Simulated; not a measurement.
**CH₅ (doublet): one geometry, many settings at distance C1–H5 along a hydrogen transfer = 1.513 Å**

Aim: run CH₅ (doublet) at one geometry under a spread of methods and options, and see what each costs and gives.

The runs use an electronic-structure code, Gaussian basis; the settings change from run to run.

5 further runs of the same task are left out: 3 that didn't finish, 2 set aside as unsound or not needed.

## (1) The geometry

The geometry derives from fragments relaxed apart (PBE0/def2-TZVP) and kept rigid, so it is no stationary point. A hydrogen atom is moved between rigid fragments.

6 atoms, charge 0, spin multiplicity 2.

Atoms are counted from 1 here; the program's logs count them from 0.

Bond lengths: C1–H2 1.090 Å, C1–H3 1.090 Å, C1–H4 1.090 Å, H5–H6 0.816 Å. Angles: H2–C1–H3 109.5°, H2–C1–H4 109.5°, H3–C1–H4 109.5°.

## (2) NEVPT2(3,8)/cc-pVDZ

Input file in.yaml:

```yaml
crystal:
  periodic: [false, false, false]
  atoms:
    - {symbol: C, position_ang: [-0.162708, 0.000000, 0.000000]}
    - {symbol: H, position_ang: [-0.525914, 1.027301, 0.000000]}
    - {symbol: H, position_ang: [-0.525914, -0.513650, 0.889668]}
    - {symbol: H, position_ang: [-0.525914, -0.513650, -0.889669]}
    - {symbol: H, position_ang: [1.350292, 0.000000, 0.000000]}
    - {symbol: H, position_ang: [2.166292, 0.000000, 0.000000]}
basis:
  gaussian: {orbitals: cc-pVDZ}
magnetization: {spin_polarized: false, initial_magnetization: 1}
correlation: {method: sc_nevpt2, electrons: outside_noble_gas, active_space: {window: {electrons: 3, orbitals: 8}}}
output: {forces: true}
```

Run with:

```
$ dft run in.yaml --threads 1 --pin off --events-out ev --progress --plain --max-ram 2393MiB
```

The log of the run:

```text
Functional definition: HF
  name "HF"
  cite "Fock, Z. Phys. 61, 126 (1930) doi:10.1007/BF01340294"
  parent pbe
  exchange = exact_x
  correlation = 0
348 factors; integrals over basis functions are off by at most 9.9e-4 eV
mean field evaluation 1: about -1105.2684 eV, gradient 1.4e1 eV
mean field evaluation 2: about -1105.2680 eV, gradient 1.4e1 eV
mean field evaluation 4: about -1106.1354 eV, gradient 1.9e0 eV
mean field evaluation 8: about -1106.1697 eV, gradient 7.6e-4 eV
mean field -1106.16972940 eV, -40.6509877669 hartree, gradient 1.5e-6 eV, S^2 0.750000; 0 other end points of the search recorded, 0 dependent functions left out
reference -1106.16972940 eV, -40.6509877669 hartree; 6, 5 occupied and 33, 34 virtual orbitals, 348 factors
state -1107.18363001 eV, -40.6882479268 hartree
state -1107.18363001 eV, -40.6882479268 hartree; corrected -1110.72327388 eV, -40.8183274397 hartree
the calculation of the forces begins
Total energy: -1110.72327388 eV, -40.8183274397 hartree
Atom 0 at    -0.162708     0.000000     0.000000 Å, force    -1.676559    -0.568571    -0.000000 eV/Å
Atom 1 at    -0.525914     1.027301     0.000000 Å, force     0.294093     0.906749     0.000000 eV/Å
Atom 2 at    -0.525914    -0.513650     0.889668 Å, force     0.515354    -0.161076     0.366605 eV/Å
Atom 3 at    -0.525914    -0.513650    -0.889669 Å, force     0.515354    -0.161076    -0.366605 eV/Å
Atom 4 at     1.350292     0.000000     0.000000 Å, force     0.124797    -0.027391     0.000000 eV/Å
Atom 5 at     2.166292     0.000000     0.000000 Å, force     0.226961     0.011365    -0.000000 eV/Å
Dipole moment:    -0.162852    -0.011908     0.000000 e Å
```

Wall time 1.6 s (1 thread of AMD EPYC 7R13, shared host).

From the report: 154 determinants; active occupations 1.97, 1.00, 0.02, 0.01, 0.00, 0.00, 0.00, 0.00.

## (3) NEVPT4(SD)(5,3)/6-31G*

in.yaml, as its differences from that of step 2:

```diff
@@ -10,5 +10,5 @@
 basis:
-  gaussian: {orbitals: cc-pVDZ}
+  gaussian: {orbitals: "6-31G*"}
 magnetization: {spin_polarized: false, initial_magnetization: 1}
-correlation: {method: sc_nevpt2, electrons: outside_noble_gas, active_space: {window: {electrons: 3, orbitals: 8}}}
-output: {forces: true}
+correlation: {method: fic_nevpt4_sd, electrons: outside_noble_gas, active_space: {window: {electrons: 5, orbitals: 3}, states: [{multiplicity: 2, weights: [1, 0.5]}]}}
+accuracy: high
```

Launched as before.

The log of the run:

```text
Functional definition: HF
  name "HF"
  cite "Fock, Z. Phys. 61, 126 (1930) doi:10.1007/BF01340294"
  parent pbe
  exchange = exact_x
  correlation = 0
555 factors; integrals over basis functions are off by at most 2.4e-9 eV
mean field evaluation 1: about -1105.2449 eV, gradient 1.3e1 eV
mean field evaluation 2: about -1105.2434 eV, gradient 1.3e1 eV
mean field evaluation 4: about -1105.9489 eV, gradient 1.8e0 eV
mean field evaluation 8: about -1105.9787 eV, gradient 1.1e-2 eV
mean field -1105.97872938 eV, -40.6439686455 hartree, gradient 2.6e-8 eV, S^2 0.750000; 0 other end points of the search recorded, 0 dependent functions left out
reference -1105.97872938 eV, -40.6439686455 hartree; 6, 5 occupied and 19, 20 virtual orbitals, 555 factors
state -1105.91285412 eV, -40.6415477741 hartree
state -1098.55774316 eV, -40.3712524319 hartree
state -1105.91285412 eV, -40.6415477741 hartree; corrected -1110.53512018 eV, -40.8114129189 hartree
state -1098.55774316 eV, -40.3712524319 hartree; corrected -1103.38093142 eV, -40.5485013311 hartree
state -1105.91285414 eV, -40.6415477752 hartree
state -1098.55773985 eV, -40.3712523104 hartree
state -1105.91285414 eV, -40.6415477752 hartree; corrected -1110.53512017 eV, -40.8114129184 hartree
state -1098.55773985 eV, -40.3712523104 hartree; corrected -1103.38092845 eV, -40.5485012221 hartree
state -1105.91285412 eV, -40.6415477741 hartree; corrected -1110.53512018 eV, -40.8114129189 hartree
state -1098.55774316 eV, -40.3712524319 hartree; corrected -1103.38093142 eV, -40.5485013311 hartree
WARN: 1 active orbitals are nearly empty or full. The corrections depend on them more than the energy does, and are more stable in an active space without them
Total energy: -1108.15039059 eV, -40.7237757229 hartree
```

Wall time 0.75 s (1 thread of AMD EPYC 7R13, shared host).

From the report: 2 determinants; active occupations (of the averaged states) 2.00, 1.67, 1.33. The report marks this result as in doubt.

## (4) CCSD(T) on UHF/cc-pVDZ

in.yaml, as its differences from that of step 3:

```diff
@@ -10,5 +10,5 @@
 basis:
-  gaussian: {orbitals: "6-31G*"}
-magnetization: {spin_polarized: false, initial_magnetization: 1}
-correlation: {method: fic_nevpt4_sd, electrons: outside_noble_gas, active_space: {window: {electrons: 5, orbitals: 3}, states: [{multiplicity: 2, weights: [1, 0.5]}]}}
-accuracy: high
+  gaussian: {orbitals: cc-pVDZ}
+magnetization: {spin_polarized: true, initial_magnetization: 1}
+correlation: {method: ccsd_t, electrons: valence}
+output: {forces: true}
```

Same command.

The log of the run:

```text
Functional definition: HF
  name "HF"
  cite "Fock, Z. Phys. 61, 126 (1930) doi:10.1007/BF01340294"
  parent pbe
  exchange = exact_x
  correlation = 0
348 factors; integrals over basis functions are off by at most 9.9e-4 eV
mean field evaluation 1: about -1105.2890 eV, gradient 1.2e1 eV
mean field evaluation 2: about -1105.2885 eV, gradient 1.2e1 eV
mean field evaluation 4: about -1106.3398 eV, gradient 1.7e0 eV
mean field evaluation 8: about -1106.3796 eV, gradient 1.8e-3 eV
mean field evaluation 16: about -1106.3803 eV, gradient 6.2e-2 eV
mean field -1106.37963146 eV, -40.6587015251 hartree, gradient 1.9e-6 eV, S^2 0.778378; 1 other end points of the search recorded, 0 dependent functions left out
1 core orbitals not correlated: weight in the atoms' cores, before any rotation towards them, 1.000 or more for the frozen orbitals, at most 0.000 for the correlated occupied ones
reference -1106.37963146 eV, -40.6587015251 hartree; 5, 4 occupied and 33, 34 virtual orbitals, 348 factors
second order -4.45047358 eV of doubles, -0.00000000 eV of singles
cycle   1  -5.04284313 eV  change   -5.9e-1 eV  update   5.2e-2
cycle   2  -5.26265930 eV  change   -2.2e-1 eV  update   2.1e-2
cycle   3  -5.28672989 eV  change   -2.4e-2 eV  update   7.6e-3
cycle   4  -5.28668865 eV  change    4.1e-5 eV  update   2.9e-3
cycle   5  -5.28718120 eV  change   -4.9e-4 eV  update   1.1e-3
cycle   6  -5.28719759 eV  change   -1.6e-5 eV  update   4.2e-4
cycle   7  -5.28721632 eV  change   -1.9e-5 eV  update   1.3e-4
cycle   8  -5.28720296 eV  change    1.3e-5 eV  update   3.3e-5
cycle   9  -5.28719688 eV  change    6.1e-6 eV  update   1.1e-5
cycle  10  -5.28719728 eV  change   -4.0e-7 eV  update   4.1e-6
perturbative correction -0.10424391 eV, -0.0038308929 hartree
the calculation of the forces begins
Total energy: -1111.77107265 eV, -40.8568333342 hartree
Atom 0 at    -0.162708     0.000000     0.000000 Å, force    -1.467809     0.000017     0.000000 eV/Å
Atom 1 at    -0.525914     1.027301     0.000000 Å, force     0.369414     0.688994     0.000000 eV/Å
Atom 2 at    -0.525914    -0.513650     0.889668 Å, force     0.369409    -0.344506     0.596699 eV/Å
Atom 3 at    -0.525914    -0.513650    -0.889669 Å, force     0.369409    -0.344506    -0.596699 eV/Å
Atom 4 at     1.350292     0.000000     0.000000 Å, force    -0.382750    -0.000000     0.000000 eV/Å
Atom 5 at     2.166292     0.000000     0.000000 Å, force     0.742327    -0.000000     0.000000 eV/Å
Dipole moment:    -0.152064    -0.000000     0.000000 e Å
```

Wall time 1.5 s (1 thread of AMD EPYC 7R13, shared host).

From the report: ⟨S²⟩ of the determinant 0.778 (pure doublet: 0.75); correlation -5.3914 eV; T1 0.013; largest double amplitude 0.05.

## (5) MRCISD+Q(5,4)/6-31G*

in.yaml, as its differences from that of step 4:

```diff
@@ -10,5 +10,5 @@
 basis:
-  gaussian: {orbitals: cc-pVDZ}
-magnetization: {spin_polarized: true, initial_magnetization: 1}
-correlation: {method: ccsd_t, electrons: valence}
-output: {forces: true}
+  gaussian: {orbitals: "6-31G*", point_charges: [{charge: -0.50, position_ang: [5.864, -0.583, 0.886]}]}
+magnetization: {spin_polarized: false, initial_magnetization: 1}
+correlation: {method: fic_mrcisd_q, electrons: outside_noble_gas, active_space: {window: {electrons: 5, orbitals: 4}}}
+scf: {lower_state_search: full}
```

Launched as before.

The log of the run:

```text
Functional definition: HF
  name "HF"
  cite "Fock, Z. Phys. 61, 126 (1930) doi:10.1007/BF01340294"
  parent pbe
  exchange = exact_x
  correlation = 0
302 factors; integrals over basis functions are off by at most 8.9e-4 eV
mean field evaluation 1: about -1105.1852 eV, gradient 1.4e1 eV
mean field evaluation 2: about -1105.1838 eV, gradient 1.4e1 eV
mean field evaluation 4: about -1105.9107 eV, gradient 1.8e0 eV
mean field evaluation 8: about -1105.9416 eV, gradient 1.2e-2 eV
mean field evaluation 16: about -1052.8059 eV, gradient 4.1e1 eV
mean field evaluation 32: about -1105.9441 eV, gradient 9.9e-2 eV
mean field -1105.94155413 eV, -40.6426024801 hartree, gradient 2.9e-6 eV, S^2 0.750000; 3 other end points of the search recorded, 0 dependent functions left out
reference -1105.94155413 eV, -40.6426024801 hartree; 6, 5 occupied and 19, 20 virtual orbitals, 302 factors
state -1106.62150088 eV, -40.6675900624 hartree
contracted CI cycle   1: correlation 0.00000000 eV, 0.0000000000 hartree, residual 1.75e1 eV
contracted CI cycle   2: correlation -3.65855760 eV, -0.1344495118 hartree, residual 2.92e0 eV
contracted CI cycle   3: correlation -3.78392214 eV, -0.1390565738 hartree, residual 6.83e-1 eV
contracted CI cycle   4: correlation -3.79166496 eV, -0.1393411170 hartree, residual 1.45e-1 eV
contracted CI cycle   5: correlation -3.79199728 eV, -0.1393533298 hartree, residual 3.49e-2 eV
contracted CI cycle   6: correlation -3.79201709 eV, -0.1393540576 hartree, residual 8.64e-3 eV
contracted CI cycle   7: correlation -3.79201827 eV, -0.1393541011 hartree, residual 2.04e-3 eV
contracted CI cycle   8: correlation -3.79201833 eV, -0.1393541033 hartree, residual 6.03e-4 eV
state -1106.62150088 eV, -40.6675900624 hartree; corrected -1110.62681867 eV, -40.8147827761 hartree
Total energy: -1110.62681867 eV, -40.8147827761 hartree
```

It took 0.36 s on 1 thread of AMD EPYC 7R13, shared host.

From the report: 24 determinants; active occupations 2.00, 1.97, 1.00, 0.03.

## (6) HF/6-31G*

Input file in.yaml:

```yaml
crystal:
  periodic: [false, false, false]
  atoms:
    - {symbol: C, position_ang: [-0.162708, 0.000000, 0.000000]}
    - {symbol: H, position_ang: [-0.525914, 1.027301, 0.000000]}
    - {symbol: H, position_ang: [-0.525914, -0.513650, 0.889668]}
    - {symbol: H, position_ang: [-0.525914, -0.513650, -0.889669]}
    - {symbol: H, position_ang: [1.350292, 0.000000, 0.000000]}
    - {symbol: H, position_ang: [2.166292, 0.000000, 0.000000]}
basis:
  gaussian: {orbitals: "6-31G*", fitting: {mean_field: def2-universal-jkfit}}
magnetization: {spin_polarized: true, initial_magnetization: 1}
hamiltonian: {xc: hf}
output: {forces: true, orbitals: {seedname: orbitals}}
```

Same command.

The log of the run:

```text
Functional definition: HF
  name "HF"
  cite "Fock, Z. Phys. 61, 126 (1930) doi:10.1007/BF01340294"
  parent pbe
  exchange = exact_x
  correlation = 0
165 factors; integrals over basis functions are off by at most 5.7e-2 eV
mean field evaluation 1: about -1105.2633 eV, gradient 1.1e1 eV
mean field evaluation 2: about -1106.0457 eV, gradient 3.9e0 eV
mean field evaluation 4: about -1106.1908 eV, gradient 5.4e-1 eV
mean field evaluation 8: about -1106.1960 eV, gradient 1.4e-5 eV
mean field -1106.19602586 eV, -40.6519541439 hartree, gradient 1.4e-5 eV, S^2 0.779859; 0 other end points of the search recorded, 0 dependent functions left out
the calculation of the forces begins
reference -1106.19602586 eV, -40.6519541439 hartree; 6, 5 occupied and 19, 20 virtual orbitals, 165 factors
Total energy: -1106.19602586 eV, -40.6519541439 hartree
Atom 0 at    -0.162708     0.000000     0.000000 Å, force    -2.939363     0.000018     0.000000 eV/Å
Atom 1 at    -0.525914     1.027301     0.000000 Å, force     0.704993    -0.057418    -0.000000 eV/Å
Atom 2 at    -0.525914    -0.513650     0.889668 Å, force     0.704987     0.028700    -0.049714 eV/Å
Atom 3 at    -0.525914    -0.513650    -0.889669 Å, force     0.704987     0.028700     0.049714 eV/Å
Atom 4 at     1.350292     0.000000     0.000000 Å, force     0.840044    -0.000000     0.000000 eV/Å
Atom 5 at     2.166292     0.000000     0.000000 Å, force    -0.015648    -0.000000    -0.000000 eV/Å
Dipole moment:    -0.176181    -0.000000     0.000000 e Å
```

It took 0.09 s on 1 thread of AMD EPYC 7R13, shared host.

From the report: ⟨S²⟩ of the determinant 0.780 (pure doublet: 0.75).

(Part 1 of 2 ends here.)
